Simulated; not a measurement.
**Rock-salt RbCl**

Level of theory: r²SCAN+rVV10 (PAW).

Numerical settings: plane-wave cutoff 500 eV, 8×8×8 k mesh, gaussian smearing 0.02 eV, scalar-relativistic PAW data made under PBE.

Cell (relaxed at this level):

RbCl is taken in the cubic space group Fm-3m (No. 225), the rock salt structure, Pearson symbol cF8. Conventional cell: a = 6.547 Å, b = 6.547 Å, c = 6.547 Å, α = 90.00°, β = 90.00°, γ = 90.00°. Rb on 4a is coordinated by 6 Cl at 3.273 Å (octahedral). Cl on 4b sees 6 Rb at 3.273 Å (octahedral). (Neighbours: up to the widest gap in distance over summed covalent radii, below 1.35, at either atom; cation-cation and far metal-metal contacts left out.)
(The calculation used a cell of 2 atoms; values per cell refer to that cell.)

- band gap = 5.53 eV (on the SCF k mesh)

Measured, for comparison: band gap 8.5 eV (temperature not stated, not corrected to a static lattice, our sources range from 8.29 to 8.50; as tabulated in Aguado et al. (1998), arXiv:cond-mat/9809176).

Spin–orbit coupling is not included.

Cost on a shared machine: very roughly 24 core-seconds.

The program is a first-principles code.
